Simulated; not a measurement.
Rock-salt BaO was calculated with r²SCAN+SOC (plane waves, PAW).

Numerical settings: plane-wave cutoff 560 eV, 10×10×10 k mesh, Fermi–Dirac smearing 0.01 eV, PAW data made under PBE.

Pressure at four volumes; x = ln(V/21.295 Å³). One pressure is withheld.

```csv
V (Å³/atom),x,P (GPa)
20.017,-0.0619,5.40
21.295,0.0000,0.00
22.147,0.0392,-2.72
22.572,0.0582,?
```

Task: Pass a parabola P(x) through the three rows shown, estimate the bulk modulus and its pressure derivative near zero pressure, and predict the withheld pressure.

Result: Slopes between the rows: (0.00 − (5.40))/(0.0000 − (-0.0619)) = -87.24 and (-2.72 − (0.00))/(0.0392 − (0.0000)) = -69.39 GPa. Their difference over the span 0.1011 is c = 17.85/0.1011 = 176.6 GPa, so P(x) = 5.40 + (-87.24)(x − (-0.0619)) + 176.6 (x − (-0.0619))(x − (0.0000)). At the middle row B = −dP/dx = −[-87.24 + 176.6 × 0.0619] = 76.3 GPa, and B′ = dB/dP = 2c/B = 4.6. At x = 0.0582 the parabola gives -3.84 GPa; the run gives -3.87 GPa. The Birch–Murnaghan fit to the energies at all volumes has B0 = 75.8 GPa and B′ = 4.6.

Measured, for comparison: bulk modulus 74.1 GPa (300 K, no zero-point or thermal correction; as tabulated in Santana et al. (2016), arXiv:1608.06321). Computed (rounded) less measured: bulk modulus +2 %. A static lattice is as a rule a little smaller and stiffer than an uncorrected measurement, which can account for part of this.
